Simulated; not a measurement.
Problem. LiBr (rock salt, Fm-3m) is relaxed with plane-wave PAW PBE. What lattice parameters of the conventional cell result?

Solution. a = 5.511 Å.

Problem. Is it a metal or does it have a gap at this level?

Solution. A gap of 4.91 eV.

Measured, for comparison: gap (eV) 7.60 [temperature not stated; as given in arXiv:2211.14644] against 4.91; a (Å) 5.459 [0 K or low temperature; as given in Klaus Doll, Hermann Stoll, Physical review. B, Condensed matter (1998), arXiv:cond-mat/9801031] against 5.511. The calculation is for a static lattice.

The PBE relaxation kept the symmetry of its start; phonons on a q-mesh show no instability. Spin–orbit coupling is left out.

Potentials: the later of the program's two PAW sets.
